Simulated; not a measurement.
**Si₂H₄ (singlet): one geometry, many settings**

Aim: run Si₂H₄ (singlet) at one geometry under a spread of methods and options, and see what each costs and gives.

Computed with an electronic-structure code, Gaussian basis. Level: the settings change from run to run.

20 further runs of the same task are left out: 11 that didn't finish, 9 set aside as unsound or not needed.

**1. The geometry**

The geometry is a PBE0/def2-TZVP stationary point (not a proven minimum).

6 atoms, charge 0, spin multiplicity 1.

Atoms are counted from 1 here; the program's logs count them from 0.

Bond lengths: Si1–Si2 2.391 Å, Si1–H3 1.489 Å, Si1–H4 1.494 Å, Si1–H5 1.494 Å, Si2–H6 1.525 Å. Angles: Si2–Si1–H3 119.1°, Si2–Si1–H4 107.3°, Si2–Si1–H5 107.3°, H3–Si1–H4 108.0°, H3–Si1–H5 108.0°, H4–Si1–H5 106.6°, Si1–Si2–H6 93.2°.

Geometry (Å):

```mol
H4Si2
  3D, bonds by distance, orders not assigned

  6  5  0  0  0  0  0  0  0  0999 V2000
    0.0000    0.0325    1.1295 Si  0  0
    0.0000   -0.0813   -1.2584 Si  0  0
    0.0000    1.3666    1.7907 H   0  0
    1.1977   -0.7210    1.6091 H   0  0
   -1.1977   -0.7210    1.6091 H   0  0
    0.0000    1.4351   -1.4171 H   0  0
  1  2  8  0
  1  3  8  0
  1  4  8  0
  1  5  8  0
  2  6  8  0
M  END
```

**2. HF/STO-3G**

File in.yaml:

```yaml
crystal:
  periodic: [false, false, false]
  atoms:
    - {symbol: Si, position_ang: [0.000000, 0.032451, 1.129510]}
    - {symbol: Si, position_ang: [0.000000, -0.081251, -1.258412]}
    - {symbol: H, position_ang: [0.000000, 1.366573, 1.790713]}
    - {symbol: H, position_ang: [1.197704, -0.720972, 1.609075]}
    - {symbol: H, position_ang: [-1.197704, -0.720972, 1.609075]}
    - {symbol: H, position_ang: [0.000000, 1.435141, -1.417119]}
basis:
  gaussian: {orbitals: STO-3G}
magnetization: {spin_polarized: false}
hamiltonian: {xc: hf, pseudopotentials: {relativity: scalar}}
output: {orbitals: {seedname: orbitals}}
```

On the command line:

```sh
dft run in.yaml --threads 1 --pin off --events-out ev --progress --plain --max-ram 2393MiB
```

Log:

```text
Functional definition: HF
  name "HF"
  cite "Fock, Z. Phys. 61, 126 (1930) doi:10.1007/BF01340294"
  parent pbe
  exchange = exact_x
  correlation = 0
240 factors; integrals over basis functions are off by at most 4.3e-5 eV
mean field evaluation 1: about -15629.0516 eV, gradient 8.0e0 eV
mean field evaluation 2: about -15629.0700 eV, gradient 7.9e0 eV
mean field evaluation 4: about -15629.4369 eV, gradient 3.3e-1 eV
mean field evaluation 8: about -15629.4375 eV, gradient 2.5e-5 eV
mean field -15629.43749049 eV, -574.3712337624 hartree, gradient 2.6e-5 eV, S^2 0.000000; 0 other end points of the search recorded, 0 dependent functions left out
reference -15629.43749049 eV, -574.3712337624 hartree; 16, 16 occupied and 6, 6 virtual orbitals, 240 factors
Total energy: -15629.43749049 eV, -574.3712337624 hartree
Relativity: scalar
```

Run time: 0.09 s. Hardware: 1 thread of Arm Neoverse V2, shared host.

**3. CASSCF(2,7)/6-31G***

in.yaml: that of step 2 with these lines changed.

```diff
@@ -10,5 +10,4 @@
 basis:
-  gaussian: {orbitals: STO-3G}
-magnetization: {spin_polarized: false}
-hamiltonian: {xc: hf, pseudopotentials: {relativity: scalar}}
-output: {orbitals: {seedname: orbitals}}
+  gaussian: {orbitals: "6-31G*", fitting: {mean_field: def2-universal-jkfit}}
+correlation: {active_space: {window: {electrons: 2, orbitals: 7}, states: [{multiplicity: 1, weights: [1, 0.5, 1]}], root: 2}}
+output: {forces: true}
```

Launched as before.

Log:

```text
Functional definition: HF
  name "HF"
  cite "Fock, Z. Phys. 61, 126 (1930) doi:10.1007/BF01340294"
  parent pbe
  exchange = exact_x
  correlation = 0
328 factors; integrals over basis functions are off by at most 8.9e-2 eV
mean field evaluation 1: about -15783.9520 eV, gradient 1.1e1 eV
mean field evaluation 2: about -15784.6490 eV, gradient 3.3e0 eV
mean field evaluation 4: about -15784.7384 eV, gradient 1.9e-1 eV
mean field -15784.73885939 eV, -580.0784538023 hartree, gradient 9.7e-7 eV, S^2 0.000000; 0 other end points of the search recorded, 0 dependent functions left out
reference -15784.73885939 eV, -580.0784538023 hartree; 16, 16 occupied and 30, 30 virtual orbitals, 328 factors
state -15785.21869090 eV, -580.0960872849 hartree
state -15782.95342425 eV, -580.0128402710 hartree
state -15780.31618713 eV, -579.9159235947 hartree
the calculation of the forces begins
Total energy: -15780.31618713 eV, -579.9159235947 hartree
Atom 0 at     0.000000     0.032451     1.129510 Å, force     0.000000    -2.907042     0.952947 eV/Å
Atom 1 at     0.000000    -0.081251    -1.258412 Å, force    -0.000000     2.959506     2.056023 eV/Å
Atom 2 at     0.000000     1.366573     1.790713 Å, force    -0.000000     0.112023    -1.136683 eV/Å
Atom 3 at     1.197704    -0.720972     1.609075 Å, force    -0.306844     0.348942     0.019872 eV/Å
Atom 4 at    -1.197704    -0.720972     1.609075 Å, force     0.306844     0.348942     0.019872 eV/Å
Atom 5 at     0.000000     1.435141    -1.417119 Å, force     0.000000    -0.862372    -1.912031 eV/Å
Dipole moment:    -0.000000    -0.088372     0.090212 e Å
```

Run time: 1.4 s. Hardware: 1 thread of Arm Neoverse V2, shared host.

From the report: 49 determinants; active occupations (of the averaged states) 0.99, 0.98, 0.01, 0.01, 0.01, 0.00, 0.00.

**4. MP2 on UHF/cc-pVDZ**

in.yaml: that of step 3 with these lines changed.

```diff
@@ -10,4 +10,5 @@
 basis:
-  gaussian: {orbitals: "6-31G*", fitting: {mean_field: def2-universal-jkfit}}
-correlation: {active_space: {window: {electrons: 2, orbitals: 7}, states: [{multiplicity: 1, weights: [1, 0.5, 1]}], root: 2}}
-output: {forces: true}
+  gaussian: {orbitals: cc-pVDZ}
+magnetization: {spin_polarized: true, initial_magnetization: 0}
+correlation: {method: mp2, electrons: outside_noble_gas}
+scf: {lower_state_search: full}
```

Same command.

Log:

```text
Functional definition: HF
  name "HF"
  cite "Fock, Z. Phys. 61, 126 (1930) doi:10.1007/BF01340294"
  parent pbe
  exchange = exact_x
  correlation = 0
539 factors; integrals over basis functions are off by at most 1.3e-3 eV
mean field evaluation 1: about -15784.8396 eV, gradient 7.9e0 eV
mean field evaluation 2: about -15784.8423 eV, gradient 7.9e0 eV
mean field evaluation 4: about -15785.7080 eV, gradient 5.6e-1 eV
mean field evaluation 8: about -15785.7138 eV, gradient 4.4e-4 eV
mean field evaluation 16: about -15785.8328 eV, gradient 7.7e-3 eV
mean field evaluation 32: about -15783.9743 eV, gradient 6.1e0 eV
mean field -15785.83282554 eV, -580.1186563167 hartree, gradient 1.2e-6 eV, S^2 0.453599; 6 other end points of the search recorded, 0 dependent functions left out
10 core orbitals not correlated: weight in the atoms' cores, before any rotation towards them, 1.000 or more for the frozen orbitals, at most 0.000 for the correlated occupied ones
reference -15785.83282554 eV, -580.1186563167 hartree; 6, 6 occupied and 40, 40 virtual orbitals, 539 factors
second order -4.83140632 eV of doubles, -0.00000000 eV of singles
Total energy: -15790.66423186 eV, -580.2962072243 hartree
```

Run time: 0.9 s. Hardware: 1 thread of Arm Neoverse V2, shared host.

From the report: ⟨S²⟩ of the determinant 0.454 (pure singlet: 0.00).

**5. BCCD on RHF/6-31G***

in.yaml: that of step 4 with these lines changed.

```diff
@@ -10,5 +10,4 @@
 basis:
-  gaussian: {orbitals: cc-pVDZ}
-magnetization: {spin_polarized: true, initial_magnetization: 0}
-correlation: {method: mp2, electrons: outside_noble_gas}
-scf: {lower_state_search: full}
+  gaussian: {orbitals: "6-31G*"}
+magnetization: {spin_polarized: false}
+correlation: {method: bccd, electrons: outside_noble_gas, diis_vectors: 2}
```

Same command.

Log:

```text
Functional definition: HF
  name "HF"
  cite "Fock, Z. Phys. 61, 126 (1930) doi:10.1007/BF01340294"
  parent pbe
  exchange = exact_x
  correlation = 0
458 factors; integrals over basis functions are off by at most 1.0e-3 eV
mean field evaluation 1: about -15783.9401 eV, gradient 1.1e1 eV
mean field evaluation 2: about -15783.9485 eV, gradient 1.1e1 eV
mean field evaluation 4: about -15784.7344 eV, gradient 7.1e-1 eV
mean field evaluation 8: about -15784.7390 eV, gradient 4.7e-4 eV
mean field evaluation 16: about -15784.7390 eV, gradient 1.9e-6 eV
mean field -15784.73904985 eV, -580.0784608015 hartree, gradient 1.9e-6 eV, S^2 0.000000; 0 other end points of the search recorded, 0 dependent functions left out; unrestricted orbitals would lower it
10 core orbitals not correlated: weight in the atoms' cores, before any rotation towards them, 1.000 or more for the frozen orbitals, at most 0.000 for the correlated occupied ones
reference -15784.73904985 eV, -580.0784608015 hartree; 6, 6 occupied and 30, 30 virtual orbitals, 458 factors
second order -3.97993716 eV of doubles, -0.00000000 eV of singles
cycle   1  -4.77647489 eV  change   -8.0e-1 eV  update   8.1e-2
cycle   2  -5.12054781 eV  change   -3.4e-1 eV  update   3.4e-2
cycle   3  -5.14096140 eV  change   -2.0e-2 eV  update   1.1e-2
cycle   4  -5.13970343 eV  change    1.3e-3 eV  update   4.2e-3
cycle   5  -5.13925832 eV  change    4.5e-4 eV  update   2.0e-3
cycle   6  -5.13825486 eV  change    1.0e-3 eV  update   8.8e-4
cycle   7  -5.13747196 eV  change    7.8e-4 eV  update   4.5e-4
cycle   8  -5.13722758 eV  change    2.4e-4 eV  update   2.1e-4
cycle   9  -5.13714840 eV  change    7.9e-5 eV  update   1.0e-4
cycle  10  -5.13711476 eV  change    3.4e-5 eV  update   5.7e-5
cycle  11  -5.13710699 eV  change    7.8e-6 eV  update   2.9e-5
cycle  12  -5.13710685 eV  change    1.4e-7 eV  update   1.7e-5
cycle  13  -5.13710424 eV  change    2.6e-6 eV  update   9.3e-6
Total energy: -15789.87615409 eV, -580.2672459004 hartree
```

Wall time 0.45 s (1 thread of Arm Neoverse V2, shared host).

From the report: correlation -5.1371 eV; largest double amplitude 0.09.

**6. CCSD on RHF/6-31G**

in.yaml: that of step 5 with these lines changed.

```diff
@@ -10,4 +10,5 @@
 basis:
-  gaussian: {orbitals: "6-31G*"}
+  gaussian: {orbitals: 6-31G}
 magnetization: {spin_polarized: false}
-correlation: {method: bccd, electrons: outside_noble_gas, diis_vectors: 2}
+correlation: {method: ccsd, electrons: all}
+output: {forces: true}
```

The command is unchanged.

Log:

```text
Functional definition: HF
  name "HF"
  cite "Fock, Z. Phys. 61, 126 (1930) doi:10.1007/BF01340294"
  parent pbe
  exchange = exact_x
  correlation = 0
408 factors; integrals over basis functions are off by at most 2.1e-4 eV
mean field evaluation 1: about -15782.3431 eV, gradient 8.5e0 eV
mean field evaluation 2: about -15782.3473 eV, gradient 8.5e0 eV
mean field evaluation 4: about -15782.8476 eV, gradient 4.9e-1 eV
mean field evaluation 8: about -15782.8503 eV, gradient 1.7e-6 eV
mean field -15782.85033894 eV, -580.0090519560 hartree, gradient 9.4e-6 eV, S^2 0.000000; 0 other end points of the search recorded, 0 dependent functions left out; unrestricted orbitals would lower it
mean field evaluation 16: about -15782.8431 eV, gradient 5.0e0 eV
reference -15782.85033894 eV, -580.0090519560 hartree; 16, 16 occupied and 18, 18 virtual orbitals, 408 factors
second order -2.82264770 eV of doubles, -0.00000000 eV of singles
cycle   1  -3.44256819 eV  change   -6.2e-1 eV  update   7.4e-2
cycle   2  -3.76996093 eV  change   -3.3e-1 eV  update   3.2e-2
cycle   3  -3.78308111 eV  change   -1.3e-2 eV  update   8.8e-3
cycle   4  -3.78348257 eV  change   -4.0e-4 eV  update   3.5e-3
cycle   5  -3.78376937 eV  change   -2.9e-4 eV  update   1.5e-3
cycle   6  -3.78332094 eV  change    4.5e-4 eV  update   5.2e-4
cycle   7  -3.78342660 eV  change   -1.1e-4 eV  update   2.0e-4
cycle   8  -3.78349679 eV  change   -7.0e-5 eV  update   6.6e-5
cycle   9  -3.78346370 eV  change    3.3e-5 eV  update   1.9e-5
cycle  10  -3.78346536 eV  change   -1.7e-6 eV  update   6.2e-6
cycle  11  -3.78346474 eV  change    6.2e-7 eV  update   2.4e-6
the calculation of the forces begins
Total energy: -15786.63380368 eV, -580.1480917205 hartree
Atom 0 at     0.000000     0.032451     1.129510 Å, force     0.000000    -0.050383     0.280433 eV/Å
Atom 1 at     0.000000    -0.081251    -1.258412 Å, force    -0.000000    -0.609082    -0.677293 eV/Å
Atom 2 at     0.000000     1.366573     1.790713 Å, force     0.000000     0.475093     0.206230 eV/Å
Atom 3 at     1.197704    -0.720972     1.609075 Å, force     0.411083    -0.256820     0.202881 eV/Å
Atom 4 at    -1.197704    -0.720972     1.609075 Å, force    -0.411083    -0.256820     0.202881 eV/Å
Atom 5 at     0.000000     1.435141    -1.417119 Å, force    -0.000000     0.698012    -0.215132 eV/Å
Dipole moment:     0.000000     0.098617    -0.039798 e Å
```

It took 0.99 s on 1 thread of Arm Neoverse V2, shared host.

From the report: correlation -3.7835 eV; T1 0.007; largest double amplitude 0.09.

(Continued in part 2 of 2.)
